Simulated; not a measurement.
# C₂H₃Cl₂N: a spread of methods and bases

Aim: run C₂H₃Cl₂N under a spread of inputs, and see what each costs and gives.

Method: the settings change from run to run; program: unnamed code, Gaussian basis.

### 1 The relaxed structure

An earlier PBE0-D4 in a triple-zeta def2 set relaxation fixed the geometry.

SMILES `CN=C(Cl)Cl`, 8 atoms, charge 0, spin multiplicity 1.

Atoms are counted from 1 here; the program's logs count them from 0.

Bond lengths: C1–N2 1.434 Å, C1–H6 1.094 Å, C1–H7 1.092 Å, C1–H8 1.092 Å, N2–C3 1.236 Å, C3–Cl4 1.749 Å, C3–Cl5 1.720 Å. Angles: N2–C1–H6 113.9°, N2–C1–H7 108.4°, N2–C1–H8 108.4°, H6–C1–H7 109.5°, H6–C1–H8 109.4°, H7–C1–H8 107.0°, C1–N2–C3 123.9°, N2–C3–Cl4 126.7°, N2–C3–Cl5 121.4°, Cl4–C3–Cl5 111.9°.

### 2 B3LYP/cc-pVTZ-DK

This run has coordinates scaled by 1.12.

Input file in.yaml:

```yaml
crystal:
  periodic: [false, false, false]
  atoms:
    - {symbol: C, position_ang: [-0.599126, -0.620017, 0.915089]}
    - {symbol: N, position_ang: [-0.043973, 0.751972, 0.290264]}
    - {symbol: C, position_ang: [0.645443, 0.830961, -0.907131]}
    - {symbol: Cl, position_ang: [1.099520, -0.658051, -2.095737]}
    - {symbol: Cl, position_ang: [1.280058, 2.516967, -1.591046]}
    - {symbol: H, position_ang: [-0.348866, -1.609962, 0.238741]}
    - {symbol: H, position_ang: [-0.119537, -0.757522, 2.032171]}
    - {symbol: H, position_ang: [-1.810366, -0.518301, 1.055154]}
basis:
  gaussian: {orbitals: cc-pVTZ-DK}
hamiltonian: {xc: {name: B3LYP}}
```

On the command line:

```console
$ dft run in.yaml --threads 2 --pin off --events-out ev --progress --plain --max-ram 4352MiB
```

The log of the run:

```text
Functional definition: B3LYP
  name "B3LYP"
  cite "Stephens, Devlin, Chabalowski & Frisch, J. Phys. Chem. 98, 11623 (1994) doi:10.1021/j100096a001"
  cite "Becke, Phys. Rev. A 38, 3098 (1988) doi:10.1103/PhysRevA.38.3098"
  cite "Lee, Yang & Parr, Phys. Rev. B 37, 785 (1988) doi:10.1103/PhysRevB.37.785"
  cite "Vosko, Wilk & Nusair, Can. J. Phys. 58, 1200 (1980) doi:10.1139/p80-159"
  parameter a0 = 0.2
  parameter ax = 0.72
  parameter ac = 0.81
  exchange = (1 - a0 - ax)*slater_x + ax*b88_x + a0*exact_x
  correlation = (1 - ac)*vwn_rpa_c + ac*lyp_c
1268 factors; their error is unknown
mean field evaluation 1: about -28731.3358 eV, gradient 5.1e1 eV
mean field evaluation 2: about -28673.0563 eV, gradient 1.5e2 eV
mean field evaluation 4: about -28736.9652 eV, gradient 1.1e1 eV
mean field evaluation 8: about -28737.2442 eV, gradient 1.5e-1 eV
mean field evaluation 16: about -28737.3552 eV, gradient 3.4e-4 eV
mean field -28737.35515731 eV, -1056.0783231522 hartree, gradient 2.3e-5 eV, S^2 0.000000; 0 other end points of the search recorded, 0 dependent functions left out
reference -28737.35544212 eV, -1056.0783336188 hartree; 28, 28 occupied and 172, 172 virtual orbitals, 1268 factors
Total energy: -28737.35544212 eV, -1056.0783336188 hartree
Relativity: scalar
```

Wall time 4.2 s (2 threads of AMD EPYC 7R43, shared host).

### 3 B3LYP/6-31++G**

Input file in.yaml:

```yaml
crystal:
  periodic: [false, false, false]
  atoms:
    - {symbol: C, position_ang: [-0.534934, -0.553587, 0.817044]}
    - {symbol: N, position_ang: [-0.039262, 0.671404, 0.259165]}
    - {symbol: C, position_ang: [0.576288, 0.741929, -0.809938]}
    - {symbol: Cl, position_ang: [0.981714, -0.587546, -1.871194]}
    - {symbol: Cl, position_ang: [1.142909, 2.247292, -1.420577]}
    - {symbol: H, position_ang: [-0.311487, -1.437467, 0.213161]}
    - {symbol: H, position_ang: [-0.106729, -0.676359, 1.814438]}
    - {symbol: H, position_ang: [-1.616398, -0.462769, 0.942102]}
basis:
  gaussian: {orbitals: "6-31++G**"}
hamiltonian: {xc: {name: B3LYP}}
output: {forces: true}
```

Same command.

The log of the run:

```text
Functional definition: B3LYP
  name "B3LYP"
  cite "Stephens, Devlin, Chabalowski & Frisch, J. Phys. Chem. 98, 11623 (1994) doi:10.1021/j100096a001"
  cite "Becke, Phys. Rev. A 38, 3098 (1988) doi:10.1103/PhysRevA.38.3098"
  cite "Lee, Yang & Parr, Phys. Rev. B 37, 785 (1988) doi:10.1103/PhysRevB.37.785"
  cite "Vosko, Wilk & Nusair, Can. J. Phys. 58, 1200 (1980) doi:10.1139/p80-159"
  parameter a0 = 0.2
  parameter ax = 0.72
  parameter ac = 0.81
  exchange = (1 - a0 - ax)*slater_x + ax*b88_x + a0*exact_x
  correlation = (1 - ac)*vwn_rpa_c + ac*lyp_c
1076 factors; integrals over basis functions are off by at most 1.3e-3 eV
mean field evaluation 1: about -28646.8045 eV, gradient 6.8e1 eV
mean field evaluation 2: about -28595.6694 eV, gradient 1.5e2 eV
mean field evaluation 4: about -28657.1279 eV, gradient 1.4e1 eV
mean field evaluation 8: about -28657.6738 eV, gradient 6.5e-1 eV
mean field evaluation 16: about -28657.6749 eV, gradient 1.8e-5 eV
mean field -28657.67486441 eV, -1053.1501263973 hartree, gradient 2.1e-5 eV, S^2 0.000000; 0 other end points of the search recorded, 0 dependent functions left out
the calculation of the forces begins
reference -28657.67516776 eV, -1053.1501375453 hartree; 28, 28 occupied and 93, 93 virtual orbitals, 1076 factors
Total energy: -28657.67516776 eV, -1053.1501375453 hartree
Atom 0 at    -0.534934    -0.553587     0.817044 Å, force    -0.151983    -0.280353     0.195530 eV/Å
Atom 1 at    -0.039262     0.671404     0.259165 Å, force    -0.277776     0.242765     0.553493 eV/Å
Atom 2 at     0.576288     0.741929    -0.809938 Å, force     0.091441     0.069884    -0.143110 eV/Å
Atom 3 at     0.981714    -0.587546    -1.871194 Å, force     0.182215    -0.608886    -0.479431 eV/Å
Atom 4 at     1.142909     2.247292    -1.420577 Å, force     0.230353     0.691297    -0.228079 eV/Å
Atom 5 at    -0.311487    -1.437467     0.213161 Å, force    -0.010641    -0.079675    -0.000615 eV/Å
Atom 6 at    -0.106729    -0.676359     1.814438 Å, force     0.025199    -0.025869     0.083811 eV/Å
Atom 7 at    -1.616398    -0.462769     0.942102 Å, force    -0.088808    -0.009164     0.018401 eV/Å
Dipole moment:    -0.129732    -0.310236     0.147959 e Å
```

It took 3.7 s on 2 threads of AMD EPYC 7R43, shared host.

Largest force 0.796 eV/Å, dipole 1.76 D.

### 4 revPBE/STO-3G

Set apart from the defaults: D3(BJ) dispersion, high accuracy.

in.yaml: that of step 3 with these lines changed.

```diff
@@ -12,4 +12,5 @@
 basis:
-  gaussian: {orbitals: "6-31++G**"}
-hamiltonian: {xc: {name: B3LYP}}
+  gaussian: {orbitals: STO-3G}
+hamiltonian: {xc: {name: revPBE}, dispersion: d3bj}
+accuracy: high
 output: {forces: true}
```

Launched as before.

The log of the run:

```text
Functional definition: revPBE
  name "revPBE"
  cite "Zhang & Yang, Phys. Rev. Lett. 80, 890 (1998) doi:10.1103/PhysRevLett.80.890"
  cite "Perdew, Burke & Ernzerhof, Phys. Rev. Lett. 77, 3865 (1996) doi:10.1103/PhysRevLett.77.3865"
  parameter kappa = 1.245
  parameter beta = 0.06672455060314922
  exchange = pbe_x(kappa = kappa, mu = beta*pi^2/3)
  correlation = pbe_c(beta = beta)
726 factors; integrals over basis functions are off by at most 7.4e-9 eV
mean field evaluation 1: about -28330.5798 eV, gradient 3.4e1 eV
mean field evaluation 2: about -28314.3918 eV, gradient 8.5e1 eV
mean field evaluation 4: about -28333.9142 eV, gradient 3.3e0 eV
mean field evaluation 8: about -28333.8630 eV, gradient 2.0e-2 eV
mean field evaluation 16: about -28333.8630 eV, gradient 1.9e-6 eV
mean field -28333.86296976 eV, -1041.2502587566 hartree, gradient 2.8e-8 eV, S^2 0.000000; 0 other end points of the search recorded, 0 dependent functions left out
the calculation of the forces begins
reference -28333.86297245 eV, -1041.2502588553 hartree; 28, 28 occupied and 8, 8 virtual orbitals, 726 factors
Total energy: -28334.37166112 eV, -1041.2689528193 hartree
Atom 0 at    -0.534934    -0.553587     0.817044 Å, force    -0.611879    -1.439184     0.705427 eV/Å
Atom 1 at    -0.039262     0.671404     0.259165 Å, force    -1.721955     2.082395     3.582313 eV/Å
Atom 2 at     0.576288     0.741929    -0.809938 Å, force     0.876455    -0.396265    -1.651782 eV/Å
Atom 3 at     0.981714    -0.587546    -1.871194 Å, force     0.739823    -2.383637    -1.923825 eV/Å
Atom 4 at     1.142909     2.247292    -1.420577 Å, force     1.046768     2.934650    -1.088431 eV/Å
Atom 5 at    -0.311487    -1.437467     0.213161 Å, force     0.182652    -0.691878    -0.487085 eV/Å
Atom 6 at    -0.106729    -0.676359     1.814438 Å, force     0.367757    -0.141995     0.792525 eV/Å
Atom 7 at    -1.616398    -0.462769     0.942102 Å, force    -0.879622     0.035913     0.070857 eV/Å
Dipole moment:    -0.194455    -0.290150     0.267483 e Å
```

Run time: 2.3 s. Hardware: 2 threads of AMD EPYC 7R43, shared host.

Largest force 4.487 eV/Å, dipole 2.11 D.

### 5 wB97/pcseg-2

Set apart from the defaults: a grid of angular degree 23, relativity set to scalar.

in.yaml: that of step 4 with these lines changed.

```diff
@@ -12,5 +12,4 @@
 basis:
-  gaussian: {orbitals: STO-3G}
-hamiltonian: {xc: {name: revPBE}, dispersion: d3bj}
-accuracy: high
+  gaussian: {orbitals: pcseg-2, final_grid: {core_spheres: 8, valence_spheres: 7, degree: 23}}
+hamiltonian: {xc: {name: wB97}, pseudopotentials: {relativity: scalar}}
 output: {forces: true}
```

The command is unchanged.

The log of the run:

```text
Functional definition: wB97
  name "wB97"
  cite "Chai & Head-Gordon, J. Chem. Phys. 128, 084106 (2008) doi:10.1063/1.2834918"
  cite "Becke, J. Chem. Phys. 107, 8554 (1997) doi:10.1063/1.475007"
  parameter omega = 0.4/bohr
  parameter cx1 = 1.13116
  parameter cx2 = -2.74915
  parameter cx3 = 12.0900
  parameter cx4 = -5.71642
  parameter css1 = -2.55352
  parameter css2 = 11.8926
  parameter css3 = -26.9452
  parameter css4 = 17.0927
  parameter cos1 = 3.99051
  parameter cos2 = -17.0066
  parameter cos3 = 1.07292
  parameter cos4 = 8.88211
  # The coefficients of nought are those of the uniform gas.
  exchange = spin_sum(e_x_unif_sr(omega)*poly(b97_u_x, 1, cx1, cx2, cx3, cx4)) + exact_x_lr(omega)
  correlation = spin_sum(e_c_pw_same_spin*poly(b97_u_same, 1, css1, css2, css3, css4))
      + integral(e_c_pw_opposite_spin*poly(b97_u_opposite, 1, cos1, cos2, cos3, cos4))
1168 factors; their error is unknown
300 factors; integrals over basis functions are off by at most 6.3e-5 eV
mean field evaluation 1: about -28725.1100 eV, gradient 4.7e1 eV
mean field evaluation 2: about -28723.2684 eV, gradient 5.8e1 eV
mean field evaluation 4: about -28729.7815 eV, gradient 2.0e0 eV
mean field evaluation 8: about -28729.7964 eV, gradient 9.5e-2 eV
mean field evaluation 16: about -28729.7389 eV, gradient 7.5e-5 eV
mean field -28729.73887558 eV, -1055.7984299612 hartree, gradient 2.7e-5 eV, S^2 0.000000; 0 other end points of the search recorded, 0 dependent functions left out
the calculation of the forces begins
reference -28729.73886533 eV, -1055.7984295846 hartree; 28, 28 occupied and 172, 172 virtual orbitals, 1168 factors
Total energy: -28729.73886533 eV, -1055.7984295846 hartree
Relativity: scalar
Atom 0 at    -0.534934    -0.553587     0.817044 Å, force    -0.133465    -0.278372     0.156433 eV/Å
Atom 1 at    -0.039262     0.671404     0.259165 Å, force     0.115194     0.258600    -0.137353 eV/Å
Atom 2 at     0.576288     0.741929    -0.809938 Å, force     0.069796    -0.064883    -0.140423 eV/Å
Atom 3 at     0.981714    -0.587546    -1.871194 Å, force    -0.063717     0.137194     0.151688 eV/Å
Atom 4 at     1.142909     2.247292    -1.420577 Å, force    -0.025851    -0.062091     0.028606 eV/Å
Atom 5 at    -0.311487    -1.437467     0.213161 Å, force    -0.007090     0.021327     0.017358 eV/Å
Atom 6 at    -0.106729    -0.676359     1.814438 Å, force    -0.015669    -0.001635    -0.061450 eV/Å
Atom 7 at    -1.616398    -0.462769     0.942102 Å, force     0.060802    -0.010139    -0.014858 eV/Å
Dipole moment:    -0.121135    -0.305355     0.134040 e Å
```

Wall time 4.6 s (2 threads of AMD EPYC 7R43, shared host).

Largest force 0.346 eV/Å, dipole 1.70 D.

### 6 PBE-QIDH/def2-TZVP

Options: charge -1, multiplicity 2.

in.yaml: that of step 5 with these lines changed.

```diff
@@ -12,4 +12,6 @@
 basis:
-  gaussian: {orbitals: pcseg-2, final_grid: {core_spheres: 8, valence_spheres: 7, degree: 23}}
-hamiltonian: {xc: {name: wB97}, pseudopotentials: {relativity: scalar}}
+  gaussian: {orbitals: def2-TZVP}
+total_charge: -1
+magnetization: {spin_polarized: true, initial_magnetization: 1}
+hamiltonian: {xc: {name: PBE-QIDH}}
 output: {forces: true}
```

Launched as before.

The log of the run:

```text
Functional definition: PBE-QIDH
  name "PBE-QIDH"
  cite "Brémond, Sancho-García, Pérez-Jiménez & Adamo, J. Chem. Phys. 141, 031101 (2014) doi:10.1063/1.4890314"
  cite "Perdew, Burke & Ernzerhof, Phys. Rev. Lett. 77, 3865 (1996) doi:10.1103/PhysRevLett.77.3865"
  parameter a = 3^(-1/3)
  parameter c = 1/3
  exchange = (1 - a)*pbe_x + a*exact_x
  correlation = (1 - c)*pbe_c + c*(mp2_os + mp2_ss)
1177 factors; integrals over basis functions are off by at most 1.2e-3 eV
mean field evaluation 1: about -28628.1532 eV, gradient 2.4e1 eV
mean field evaluation 2: about -28628.4265 eV, gradient 2.4e1 eV
mean field evaluation 4: about -28631.1953 eV, gradient 2.6e0 eV
mean field evaluation 8: about -28631.2624 eV, gradient 4.1e-1 eV
mean field evaluation 16: about -28631.2662 eV, gradient 4.8e-3 eV
mean field evaluation 32: about -28631.2662 eV, gradient 3.0e-5 eV
mean field -28631.26623353 eV, -1052.1796271129 hartree, gradient 7.2e-6 eV, S^2 0.762935; 2 other end points of the search recorded, 0 dependent functions left out
13 core orbitals not correlated: weight in the atoms' cores, before any rotation towards them, 1.000 or more for the frozen orbitals, at most 0.000 for the correlated occupied ones
reference -28631.26624551 eV, -1052.1796275532 hartree; 16, 15 occupied and 156, 157 virtual orbitals, 1177 factors
second order -27.86920102 eV of doubles, -0.00000000 eV of singles
the calculation of the forces begins
Total energy: -28640.55597918 eV, -1052.5210189689 hartree
Atom 0 at    -0.534934    -0.553587     0.817044 Å, force     0.494996     1.446786    -0.507480 eV/Å
Atom 1 at    -0.039262     0.671404     0.259165 Å, force    -3.301588    -0.770227     5.666079 eV/Å
Atom 2 at     0.576288     0.741929    -0.809938 Å, force     2.762173     0.194995    -4.846212 eV/Å
Atom 3 at     0.981714    -0.587546    -1.871194 Å, force     0.192330    -0.500577    -0.467089 eV/Å
Atom 4 at     1.142909     2.247292    -1.420577 Å, force     0.207410     0.495123    -0.236362 eV/Å
Atom 5 at    -0.311487    -1.437467     0.213161 Å, force    -0.029183    -0.102069     0.027802 eV/Å
Atom 6 at    -0.106729    -0.676359     1.814438 Å, force    -0.024124    -0.397544     0.258911 eV/Å
Atom 7 at    -1.616398    -0.462769     0.942102 Å, force    -0.302015    -0.366488     0.104351 eV/Å
Dipole moment:     0.069707    -0.235932    -0.182593 e Å
```

It took 40 s on 2 threads of AMD EPYC 7R43, shared host; peak memory 0.96 GiB.

Largest force 6.603 eV/Å, ⟨S²⟩ 0.763.

[end of part 1 of 2]
